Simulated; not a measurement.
# AlHS (singlet): wB97X-V, wB97M-V, B2PLYP over a scan of the scale of all distances, 6-31G

Aim: run AlHS (singlet) with these functionals over a scan of the scale of all distances, and hold them against the top wave-function level at the same points.

Method: 6-31G, all electrons in the functionals, frozen cores in the correlation of double hybrids and RPA; program: unnamed code, Gaussian basis.

To be run: wB97X-V, wB97M-V, B2PLYP, at 0.888; 1.000; 1.123; 1.302; 1.486; 1.731; 2.014; 2.441.

19 further runs of the same task are left out: 16 that didn't finish, 3 set aside as unsound or not needed. Runs told in other sessions of the task aren't counted.

### Step 1. The system

The geometry derives from a PBE0/def2-TZVP stationary point (not a proven minimum). All distances are scaled together.

3 atoms, charge 0, spin multiplicity 1.

Atoms are counted from 1 here; the program's logs count them from 0.

Bond lengths: Al1–S2 1.999 Å, Al1–H3 1.569 Å. Angles: S2–Al1–H3 180.0°.

No dispersion term is added; wB97X-V, wB97M-V hold VV10 nonlocal correlation.

The geometry shown and the zero of energy belong to the point 1.000. The yardstick, FCI, and other wave-function levels (R restricted, U unrestricted, valence and pair active spaces) come from earlier runs.

### Step 2. wB97X-V, 0.888

in.yaml reads:

```yaml
crystal:
  periodic: [false, false, false]
  atoms:
    - {symbol: Al, position_ang: [0.000000, 0.000000, 0.127073]}
    - {symbol: S, position_ang: [0.000000, 0.000000, -1.647862]}
    - {symbol: H, position_ang: [0.000000, 0.000000, 1.520789]}
basis:
  gaussian: {orbitals: 6-31G}
hamiltonian: {xc: {name: wB97X-V}}
```

The run is started by

```console
dft run in.yaml --threads 1 --pin off --events-out ev --progress --plain --max-ram 2393MiB
```

The log of the run, shortened:

```text
Functional definition: wB97X-V
  name "wB97X-V"
  cite "Mardirossian & Head-Gordon, Phys. Chem. Chem. Phys. 16, 9904 (2014) doi:10.1039/C3CP54374A"
  cite "Becke, J. Chem. Phys. 107, 8554 (1997) doi:10.1063/1.475007"
  cite "Vydrov & Van Voorhis, J. Chem. Phys. 133, 244103 (2010) doi:10.1063/1.3521275"
[...]
      + integral(e_c_pw_opposite_spin*poly(b97_u_opposite, cos0, cos1)) + vv10(b, c)
313 factors; integrals over basis functions are off by at most 1.0e-4 eV
128 factors; integrals over basis functions are off by at most 3.5e-6 eV
[...]
mean field -17442.21654814 eV, -640.9896353851 hartree, gradient 1.7e-5 eV, S^2 0.000000; 0 other end points of the search recorded, 0 dependent functions left out
reference -17442.21654644 eV, -640.9896353228 hartree; 15, 15 occupied and 13, 13 virtual orbitals, 313 factors
Total energy: -17442.21654644 eV, -640.9896353228 hartree
```

Run time: 1.6 s. Hardware: 1 thread of Intel Xeon at 2.60GHz, shared host.

### Step 3. wB97X-V, 1.000

in.yaml reads:

```yaml
crystal:
  periodic: [false, false, false]
  atoms:
    - {symbol: Al, position_ang: [0.000000, 0.000000, 0.143100]}
    - {symbol: S, position_ang: [0.000000, 0.000000, -1.855700]}
    - {symbol: H, position_ang: [0.000000, 0.000000, 1.712600]}
basis:
  gaussian: {orbitals: 6-31G}
hamiltonian: {xc: {name: wB97X-V}}
```

The command is unchanged.

The log of the run, shortened:

```text
Functional definition: wB97X-V
  name "wB97X-V"
  cite "Mardirossian & Head-Gordon, Phys. Chem. Chem. Phys. 16, 9904 (2014) doi:10.1039/C3CP54374A"
  cite "Becke, J. Chem. Phys. 107, 8554 (1997) doi:10.1063/1.475007"
  cite "Vydrov & Van Voorhis, J. Chem. Phys. 133, 244103 (2010) doi:10.1063/1.3521275"
[...]
      + integral(e_c_pw_opposite_spin*poly(b97_u_opposite, cos0, cos1)) + vv10(b, c)
311 factors; integrals over basis functions are off by at most 1.3e-4 eV
129 factors; integrals over basis functions are off by at most 2.9e-6 eV
[...]
mean field -17443.87623409 eV, -641.0506277190 hartree, gradient 8.1e-5 eV, S^2 0.000000; 0 other end points of the search recorded, 0 dependent functions left out
reference -17443.87623243 eV, -641.0506276579 hartree; 15, 15 occupied and 13, 13 virtual orbitals, 311 factors
Total energy: -17443.87623243 eV, -641.0506276579 hartree
```

It took 1.4 s on 1 thread of Intel Xeon at 2.60GHz, shared host.

### Step 4. wB97X-V, 1.123

in.yaml reads:

```yaml
crystal:
  periodic: [false, false, false]
  atoms:
    - {symbol: Al, position_ang: [0.000000, 0.000000, 0.160701]}
    - {symbol: S, position_ang: [0.000000, 0.000000, -2.083951]}
    - {symbol: H, position_ang: [0.000000, 0.000000, 1.923250]}
basis:
  gaussian: {orbitals: 6-31G}
hamiltonian: {xc: {name: wB97X-V}}
```

The command is unchanged.

The log of the run, shortened:

```text
Functional definition: wB97X-V
  name "wB97X-V"
  cite "Mardirossian & Head-Gordon, Phys. Chem. Chem. Phys. 16, 9904 (2014) doi:10.1039/C3CP54374A"
  cite "Becke, J. Chem. Phys. 107, 8554 (1997) doi:10.1063/1.475007"
  cite "Vydrov & Van Voorhis, J. Chem. Phys. 133, 244103 (2010) doi:10.1063/1.3521275"
[...]
      + integral(e_c_pw_opposite_spin*poly(b97_u_opposite, cos0, cos1)) + vv10(b, c)
310 factors; integrals over basis functions are off by at most 1.3e-4 eV
129 factors; integrals over basis functions are off by at most 3.3e-6 eV
[...]
mean field -17443.42425671 eV, -641.0340178566 hartree, gradient 3.0e-5 eV, S^2 0.000000; 0 other end points of the search recorded, 0 dependent functions left out
reference -17443.42425506 eV, -641.0340177960 hartree; 15, 15 occupied and 13, 13 virtual orbitals, 310 factors
Total energy: -17443.42425506 eV, -641.0340177960 hartree
```

It took 1.6 s on 1 thread of Intel Xeon at 2.60GHz, shared host.

From 1.000: +0.452 eV.

### Step 5. wB97X-V, 1.302

in.yaml reads:

```yaml
crystal:
  periodic: [false, false, false]
  atoms:
    - {symbol: Al, position_ang: [0.000000, 0.000000, 0.186316]}
    - {symbol: S, position_ang: [0.000000, 0.000000, -2.416121]}
    - {symbol: H, position_ang: [0.000000, 0.000000, 2.229805]}
basis:
  gaussian: {orbitals: 6-31G}
magnetization: {spin_polarized: true, initial_magnetization: 0}
hamiltonian: {xc: {name: wB97X-V}}
```

Launched as before.

The log of the run, shortened:

```text
Functional definition: wB97X-V
  name "wB97X-V"
  cite "Mardirossian & Head-Gordon, Phys. Chem. Chem. Phys. 16, 9904 (2014) doi:10.1039/C3CP54374A"
  cite "Becke, J. Chem. Phys. 107, 8554 (1997) doi:10.1063/1.475007"
  cite "Vydrov & Van Voorhis, J. Chem. Phys. 133, 244103 (2010) doi:10.1063/1.3521275"
[...]
      + integral(e_c_pw_opposite_spin*poly(b97_u_opposite, cos0, cos1)) + vv10(b, c)
310 factors; integrals over basis functions are off by at most 1.1e-4 eV
129 factors; integrals over basis functions are off by at most 5.8e-6 eV
[...]
mean field -17441.44497452 eV, -640.9612805775 hartree, gradient 9.1e-6 eV, S^2 0.000000; 2 other end points of the search recorded, 0 dependent functions left out
reference -17441.44497284 eV, -640.9612805160 hartree; 15, 15 occupied and 13, 13 virtual orbitals, 310 factors
Total energy: -17441.44497284 eV, -640.9612805160 hartree
```

It took 4.8 s on 1 thread of Intel Xeon at 2.60GHz, shared host.

From the report: ⟨S²⟩ of the determinant 0.000 (pure singlet: 0.00).

From 1.000: +2.431 eV.

### Step 6. wB97X-V, 1.486

in.yaml reads:

```yaml
crystal:
  periodic: [false, false, false]
  atoms:
    - {symbol: Al, position_ang: [0.000000, 0.000000, 0.212647]}
    - {symbol: S, position_ang: [0.000000, 0.000000, -2.757570]}
    - {symbol: H, position_ang: [0.000000, 0.000000, 2.544924]}
basis:
  gaussian: {orbitals: 6-31G}
magnetization: {spin_polarized: true, initial_magnetization: 0}
hamiltonian: {xc: {name: wB97X-V}}
```

The command is unchanged.

The log of the run, shortened:

```text
Functional definition: wB97X-V
  name "wB97X-V"
  cite "Mardirossian & Head-Gordon, Phys. Chem. Chem. Phys. 16, 9904 (2014) doi:10.1039/C3CP54374A"
  cite "Becke, J. Chem. Phys. 107, 8554 (1997) doi:10.1063/1.475007"
  cite "Vydrov & Van Voorhis, J. Chem. Phys. 133, 244103 (2010) doi:10.1063/1.3521275"
[...]
      + integral(e_c_pw_opposite_spin*poly(b97_u_opposite, cos0, cos1)) + vv10(b, c)
310 factors; integrals over basis functions are off by at most 1.2e-4 eV
130 factors; integrals over basis functions are off by at most 8.8e-6 eV
[...]
mean field -17439.96481230 eV, -640.9068856192 hartree, gradient 3.6e-6 eV, S^2 1.053066; 8 other end points of the search recorded, 0 dependent functions left out
reference -17439.96481094 eV, -640.9068855695 hartree; 15, 15 occupied and 13, 13 virtual orbitals, 310 factors
Total energy: -17439.96481094 eV, -640.9068855695 hartree
```

Run time: 18 s. Hardware: 1 thread of Intel Xeon at 2.60GHz, shared host.

From the report: ⟨S²⟩ of the determinant 1.053 (pure singlet: 0.00). The determinant of wB97X-V (⟨S²⟩ 1.05) is far from a pure spin state, so its energy mixes those of several spin states; that is harmless only where they are near-degenerate.

From 1.000: +3.911 eV.

### Step 7. wB97X-V, 1.731

in.yaml reads:

```yaml
crystal:
  periodic: [false, false, false]
  atoms:
    - {symbol: Al, position_ang: [0.000000, 0.000000, 0.247706]}
    - {symbol: S, position_ang: [0.000000, 0.000000, -3.212217]}
    - {symbol: H, position_ang: [0.000000, 0.000000, 2.964511]}
basis:
  gaussian: {orbitals: 6-31G}
magnetization: {spin_polarized: true, initial_magnetization: 0}
hamiltonian: {xc: {name: wB97X-V}}
```

Same command.

The log of the run, shortened:

```text
Functional definition: wB97X-V
  name "wB97X-V"
  cite "Mardirossian & Head-Gordon, Phys. Chem. Chem. Phys. 16, 9904 (2014) doi:10.1039/C3CP54374A"
  cite "Becke, J. Chem. Phys. 107, 8554 (1997) doi:10.1063/1.475007"
  cite "Vydrov & Van Voorhis, J. Chem. Phys. 133, 244103 (2010) doi:10.1063/1.3521275"
[...]
      + integral(e_c_pw_opposite_spin*poly(b97_u_opposite, cos0, cos1)) + vv10(b, c)
310 factors; integrals over basis functions are off by at most 2.0e-4 eV
130 factors; integrals over basis functions are off by at most 1.0e-5 eV
[...]
mean field -17438.92052146 eV, -640.8685086388 hartree, gradient 4.1e-6 eV, S^2 1.121421; 9 other end points of the search recorded, 0 dependent functions left out
reference -17438.92052028 eV, -640.8685085954 hartree; 15, 15 occupied and 13, 13 virtual orbitals, 310 factors
Total energy: -17438.92052028 eV, -640.8685085954 hartree
```

Wall time 15 s (1 thread of Intel Xeon at 2.60GHz, shared host).

From the report: ⟨S²⟩ of the determinant 1.121 (pure singlet: 0.00). The determinant of wB97X-V (⟨S²⟩ 1.12) is far from a pure spin state, so its energy mixes those of several spin states; that is harmless only where they are near-degenerate.

From 1.000: +4.956 eV.

### Step 8. wB97X-V, 2.014

in.yaml reads:

```yaml
crystal:
  periodic: [false, false, false]
  atoms:
    - {symbol: Al, position_ang: [0.000000, 0.000000, 0.288203]}
    - {symbol: S, position_ang: [0.000000, 0.000000, -3.737380]}
    - {symbol: H, position_ang: [0.000000, 0.000000, 3.449176]}
basis:
  gaussian: {orbitals: 6-31G}
magnetization: {spin_polarized: true, initial_magnetization: 0}
hamiltonian: {xc: {name: wB97X-V}}
```

The command is unchanged.

The log of the run, shortened:

```text
Functional definition: wB97X-V
  name "wB97X-V"
  cite "Mardirossian & Head-Gordon, Phys. Chem. Chem. Phys. 16, 9904 (2014) doi:10.1039/C3CP54374A"
  cite "Becke, J. Chem. Phys. 107, 8554 (1997) doi:10.1063/1.475007"
  cite "Vydrov & Van Voorhis, J. Chem. Phys. 133, 244103 (2010) doi:10.1063/1.3521275"
[...]
      + integral(e_c_pw_opposite_spin*poly(b97_u_opposite, cos0, cos1)) + vv10(b, c)
310 factors; integrals over basis functions are off by at most 3.0e-4 eV
130 factors; integrals over basis functions are off by at most 1.7e-5 eV
[...]
mean field -17438.03660024 eV, -640.8360251332 hartree, gradient 3.9e-6 eV, S^2 1.309163; 12 other end points of the search recorded, 0 dependent functions left out
reference -17438.03659944 eV, -640.8360251037 hartree; 15, 15 occupied and 13, 13 virtual orbitals, 310 factors
Total energy: -17438.03659944 eV, -640.8360251037 hartree
```

It took 20 s on 1 thread of Intel Xeon at 2.60GHz, shared host.

From the report: ⟨S²⟩ of the determinant 1.309 (pure singlet: 0.00). The determinant of wB97X-V (⟨S²⟩ 1.31) is far from a pure spin state, so its energy mixes those of several spin states; that is harmless only where they are near-degenerate.

From 1.000: +5.840 eV.

### Step 9. wB97X-V, 2.441

in.yaml reads:

```yaml
crystal:
  periodic: [false, false, false]
  atoms:
    - {symbol: Al, position_ang: [0.000000, 0.000000, 0.349307]}
    - {symbol: S, position_ang: [0.000000, 0.000000, -4.529764]}
    - {symbol: H, position_ang: [0.000000, 0.000000, 4.180457]}
basis:
  gaussian: {orbitals: 6-31G}
magnetization: {spin_polarized: true, initial_magnetization: 0}
hamiltonian: {xc: {name: wB97X-V}}
```

The command is unchanged.

The log of the run, shortened:

```text
Functional definition: wB97X-V
  name "wB97X-V"
  cite "Mardirossian & Head-Gordon, Phys. Chem. Chem. Phys. 16, 9904 (2014) doi:10.1039/C3CP54374A"
  cite "Becke, J. Chem. Phys. 107, 8554 (1997) doi:10.1063/1.475007"
  cite "Vydrov & Van Voorhis, J. Chem. Phys. 133, 244103 (2010) doi:10.1063/1.3521275"
[...]
      + integral(e_c_pw_opposite_spin*poly(b97_u_opposite, cos0, cos1)) + vv10(b, c)
311 factors; integrals over basis functions are off by at most 3.1e-4 eV
130 factors; integrals over basis functions are off by at most 2.3e-5 eV
[...]
mean field -17437.55305380 eV, -640.8182551291 hartree, gradient 1.4e-6 eV, S^2 1.814833; 14 other end points of the search recorded, 0 dependent functions left out
reference -17437.55305400 eV, -640.8182551367 hartree; 15, 15 occupied and 13, 13 virtual orbitals, 311 factors
Total energy: -17437.55305400 eV, -640.8182551367 hartree
```

It took 27 s on 1 thread of Intel Xeon at 2.60GHz, shared host.

From the report: ⟨S²⟩ of the determinant 1.815 (pure singlet: 0.00). The determinant of wB97X-V (⟨S²⟩ 1.81) is far from a pure spin state, so its energy mixes those of several spin states; that is harmless only where they are near-degenerate.

From 1.000: +6.323 eV.

### Step 10. wB97M-V, 0.888

in.yaml reads:

```yaml
crystal:
  periodic: [false, false, false]
  atoms:
    - {symbol: Al, position_ang: [0.000000, 0.000000, 0.127073]}
    - {symbol: S, position_ang: [0.000000, 0.000000, -1.647862]}
    - {symbol: H, position_ang: [0.000000, 0.000000, 1.520789]}
basis:
  gaussian: {orbitals: 6-31G}
hamiltonian: {xc: {name: wB97M-V}}
output: {orbitals: {seedname: orbitals}}
```

Launched as before.

The log of the run, shortened:

```text
Functional definition: wB97M-V
  name "wB97M-V"
  cite "Mardirossian & Head-Gordon, J. Chem. Phys. 144, 214110 (2016) doi:10.1063/1.4952647"
  cite "Becke, J. Chem. Phys. 107, 8554 (1997) doi:10.1063/1.475007"
  cite "Vydrov & Van Voorhis, J. Chem. Phys. 133, 244103 (2010) doi:10.1063/1.3521275"
  # Of w^i u^j: cxij and so on, Table III.
[...]
  gx(w, u) = 1 - cx + cx01*u + cx10*w
[...]
313 factors; integrals over basis functions are off by at most 1.0e-4 eV
128 factors; integrals over basis functions are off by at most 3.5e-6 eV
[...]
mean field -17444.23353503 eV, -641.0637582861 hartree, gradient 4.2e-5 eV, S^2 0.000000; 0 other end points of the search recorded, 0 dependent functions left out
reference -17444.23357645 eV, -641.0637598082 hartree; 15, 15 occupied and 13, 13 virtual orbitals, 313 factors
Total energy: -17444.23357645 eV, -641.0637598082 hartree
```

Run time: 1.7 s. Hardware: 1 thread of Intel Xeon at 2.60GHz, shared host.

### Step 11. wB97M-V, 1.000

in.yaml reads:

```yaml
crystal:
  periodic: [false, false, false]
  atoms:
    - {symbol: Al, position_ang: [0.000000, 0.000000, 0.143100]}
    - {symbol: S, position_ang: [0.000000, 0.000000, -1.855700]}
    - {symbol: H, position_ang: [0.000000, 0.000000, 1.712600]}
basis:
  gaussian: {orbitals: 6-31G}
hamiltonian: {xc: {name: wB97M-V}}
output: {forces: true, orbitals: {seedname: orbitals}}
```

Same command.

The log of the run, shortened:

```text
Functional definition: wB97M-V
  name "wB97M-V"
  cite "Mardirossian & Head-Gordon, J. Chem. Phys. 144, 214110 (2016) doi:10.1063/1.4952647"
  cite "Becke, J. Chem. Phys. 107, 8554 (1997) doi:10.1063/1.475007"
  cite "Vydrov & Van Voorhis, J. Chem. Phys. 133, 244103 (2010) doi:10.1063/1.3521275"
  # Of w^i u^j: cxij and so on, Table III.
[...]
  gx(w, u) = 1 - cx + cx01*u + cx10*w
[...]
reference -17445.88369605 eV, -641.1244005853 hartree; 15, 15 occupied and 13, 13 virtual orbitals, 311 factors
Total energy: -17445.88369605 eV, -641.1244005853 hartree
Atom 0 at     0.000000     0.000000     0.143100 Å, force    -0.000000     0.000000     1.634172 eV/Å
Atom 1 at     0.000000     0.000000    -1.855700 Å, force     0.000000    -0.000000    -1.635653 eV/Å
Atom 2 at     0.000000     0.000000     1.712600 Å, force     0.000000    -0.000000     0.001482 eV/Å
Dipole moment:    -0.000000     0.000000     0.900059 e Å
```

Run time: 2 s. Hardware: 1 thread of Intel Xeon at 2.60GHz, shared host.

[end of part 1 of 3]
